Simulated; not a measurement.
Results of HSE06 (PAW) for cubic perovskite BaSnO3.

Run with plane-wave cutoff 460 eV, 6×6×6 k mesh, Fermi–Dirac smearing 0.01 eV, scalar-relativistic PAW data made under PBE.

Properties against volume:

| V (Å³/atom) | P (GPa) | direct gap at Γ (eV) | smallest gap on the k mesh (eV) |
|---|---|---|---|
| 13.255 | 9.96 | 3.811 | 3.391 |
| 13.604 | 4.93 | 3.445 | 3.014 |
| 13.953 | 0.57 | 3.097 | 2.657 |
| 14.273 | -2.92 | 2.792 | 2.347 |
| 14.651 | -6.49 | 2.448 | 1.999 |

The fundamental gap (2.61 eV at the equilibrium volume, on the SCF mesh) lies elsewhere than Γ–Γ.

Measured, for comparison: band gap 2.95 eV (temperature not stated, not corrected to a static lattice, indirect, from the absorption edge of a single crystal; as tabulated in Kim et al. (2012), arXiv:1207.0764).

Note: the relaxation could not lower the start's symmetry, so the cell can be a saddle point above a distorted one.

Spin–orbit coupling is not included.
